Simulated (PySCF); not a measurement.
**SiO (SMILES O=[Si]) at wB97X/def2-TZVPPD**

Aim: the vertical singlet–triplet gap of SiO at wB97X/def2-TZVPPD, from 2 runs. Input form: a Python script.

The results are computed with PySCF 2.14.0.

5 further runs of the same task are left out: 5 set aside as unsound or not needed.

### 1 The system as given

SiO: 2 atoms, total charge 0, spin state singlet. As SMILES, `O=[Si]`. The shape is that of a PBE0-D4/def2-TZVP optimisation.

Bond lengths: O1–Si2 1.509 Å.

### 2 A single-point energy at wB97X/def2-TZVPPD

The input, run.py:

```python
from pyscf import gto, dft

molecule = gto.Mole()
molecule.atom = [
    ('O', (-0.640700, 0.231500, -0.324000)),
    ('Si', (0.640700, -0.231500, 0.324000)),
]
molecule.basis = 'def2-tzvppd'
molecule.verbose = 4
molecule.spin = 0
molecule.max_memory = 1860
molecule.build()

calc0 = dft.RKS(molecule)
calc0.xc = 'wb97x'
calc0.conv_tol = 1e-10
calc0.grids.level = 5
calc0.kernel()
if not calc0.converged:
    calc0 = calc0.newton().run(calc0.mo_coeff, calc0.mo_occ)

energy = calc0.e_tot
print('E(%s) = %.9f' % ('WB97X', energy))
```

On the command line:

```console
$ OMP_NUM_THREADS=1 python run.py
```

What it wrote:

```text
PySCF version 2.14.0

[INPUT] num. atoms = 2
[INPUT] num. electrons = 22
[INPUT] charge = 0
[INPUT] spin (= nelec alpha-beta = 2S) = 0
[INPUT] symmetry False subgroup None
[INPUT] Mole.unit = angstrom
[INPUT] Symbol           X                Y                Z      unit          X                Y                Z       unit  Magmom
[INPUT]  1 O     -0.640700000000   0.231500000000  -0.324000000000 AA   -1.210747528009   0.437471597837  -0.612271264359 Bohr   0.0
[INPUT]  2 Si     0.640700000000  -0.231500000000   0.324000000000 AA    1.210747528009  -0.437471597837   0.612271264359 Bohr   0.0

nuclear repulsion = 39.2833323697854
number of shells = 30
number of NR pGTOs = 124
number of NR cGTOs = 88
basis = def2-tzvppd
ecp = {}

******** <class 'pyscf.dft.rks.RKS'> ********
method = RKS
initial guess = minao
damping factor = 0
level_shift factor = 0
DIIS = <class 'pyscf.scf.diis.CDIIS'>
diis_start_cycle = 1
diis_space = 8
diis_damp = 0
SCF conv_tol = 1e-10
SCF conv_tol_grad = None
SCF max_cycles = 50
direct_scf = True
direct_scf_tol = 1e-13
XC library pyscf.dft.libxc version 7.0.0
    S. Lehtola, C. Steigemann, M. J.T. Oliveira, and M. A.L. Marques.,  SoftwareX 7, 1–5 (2018)
XC functionals = wb97x
radial grids:
    Treutler-Ahlrichs [JCP 102, 346 (1995); DOI:10.1063/1.469408] (M4) radial grids

becke partition: Becke, JCP 88, 2547 (1988); DOI:10.1063/1.454033
pruning grids: <function nwchem_prune>
grids dens level: 5
symmetrized grids: False
atomic radii adjust function: <function treutler_atomic_radii_adjust>
small_rho_cutoff = 0
Set gradient conv threshold to 1e-05
Initial guess from minao.
tot grids = 86536
init E= -364.60342088436
  HOMO = -0.352403684298693  LUMO = -0.0568814234674631  gap/eV = 8.04157
cycle= 1 E= -364.518513869675  delta_E= 0.0849  |g|= 1.01  |ddm|= 1.16
  HOMO = -0.181993908820022  LUMO = 0.0125641225149797  gap/eV = 5.29419
cycle= 2 E= -363.818001815377  delta_E= 0.701  |g|= 2.08  |ddm|= 1.56
  HOMO = -0.411406945140154  LUMO = -0.0105685857370599  gap/eV = 10.90737
cycle= 3 E= -364.734130278721  delta_E= -0.916  |g|= 0.0569  |ddm|= 1.08
  HOMO = -0.411934358659206  LUMO = 0.000442546893638968  gap/eV = 11.22135
cycle= 4 E= -364.73532163015  delta_E= -0.00119  |g|= 0.0197  |ddm|= 0.0799
  HOMO = -0.412859398526569  LUMO = 0.00202236147176253  gap/eV = 11.28951
cycle= 5 E= -364.735422683799  delta_E= -0.000101  |g|= 0.00411  |ddm|= 0.0201
  HOMO = -0.412806698145338  LUMO = 0.00234715332251243  gap/eV = 11.29691
cycle= 6 E= -364.735431364335  delta_E= -8.68e-06  |g|= 0.000938  |ddm|= 0.00868
  HOMO = -0.412858082672146  LUMO = 0.00223694813541655  gap/eV = 11.29531
cycle= 7 E= -364.735431784713  delta_E= -4.2e-07  |g|= 0.000407  |ddm|= 0.00182
  HOMO = -0.412810406503868  LUMO = 0.0022433959916739  gap/eV = 11.29419
cycle= 8 E= -364.735431841158  delta_E= -5.64e-08  |g|= 0.000117  |ddm|= 0.000664
  HOMO = -0.412797487830186  LUMO = 0.00224544262613139  gap/eV = 11.29389
cycle= 9 E= -364.735431846787  delta_E= -5.63e-09  |g|= 2.1e-05  |ddm|= 0.000242
  HOMO = -0.41279689200667  LUMO = 0.00224471010781688  gap/eV = 11.29386
cycle= 10 E= -364.735431847072  delta_E= -2.85e-10  |g|= 3.03e-06  |ddm|= 6.32e-05
  HOMO = -0.412796249336667  LUMO = 0.00224482368335275  gap/eV = 11.29384
cycle= 11 E= -364.735431847083  delta_E= -1.08e-11  |g|= 3.62e-07  |ddm|= 1.22e-05
  HOMO = -0.412796258847293  LUMO = 0.00224480605049946  gap/eV = 11.29384
Extra cycle  E= -364.735431847085  delta_E= -1.93e-12  |g|= 1.79e-07  |ddm|= 9e-07
converged SCF energy = -364.735431847085
E(WB97X) = -364.735431847
```

Wall time 9.6 s (1 thread of Arm Neoverse V1, shared host); peak memory 0.4 GiB.

### 3 The triplet

The input, run.py:

```python
from pyscf import gto, dft

mol = gto.M(
    atom=[
    ('O', (-0.640700, 0.231500, -0.324000)),
    ('Si', (0.640700, -0.231500, 0.324000)),
],
    max_memory=1860,
    spin=2,
    verbose=3,
    basis='def2-tzvppd',
)

mf = dft.UKS(mol)
mf.xc = 'wb97x'
mf.grids.level = 5
mf.conv_tol = 1e-10
mf.kernel()
if not mf.converged:
    mf = mf.newton().run(mf.mo_coeff, mf.mo_occ)

energy = mf.e_tot
print('Final energy', energy)
```

On the command line:

```console
$ OMP_NUM_THREADS=1 python run.py
```

What it wrote:

```text
WARN: HOMO -0.0568814234674656 >= LUMO -0.352403684298686

converged SCF energy = -364.58061312605  <S^2> = 2.0090756  2S+1 = 3.0060443
Final energy -364.5806131260495
```

Run time: 17 s. Hardware: 1 thread of Arm Neoverse V1, shared host; peak memory 0.41 GiB.

### 4 Results

Level: wB97X/def2-TZVPPD.

| quantity | value |
| --- | --- |
| singlet: total energy | -364.73543 Eh |
| singlet: dipole moment | 3.25 D |
| singlet: HOMO energy | -11.23 eV |
| singlet: LUMO energy | 0.06 eV |
| singlet: HOMO–LUMO gap | 11.29 eV |
| triplet: total energy | -364.58061 Eh |
| triplet: dipole moment | 2.58 D |
| triplet: HOMO energy (highest over α and β) | -7.07 eV |
| triplet: LUMO energy (lowest over α and β) | -4.31 eV |
| triplet: ⟨S²⟩ | 2.009 |
| vertical energy of the triplet above the singlet | 4.213 eV |

What this shows: At this shape the triplet lies 4.21 eV (406 kJ/mol) above the singlet.
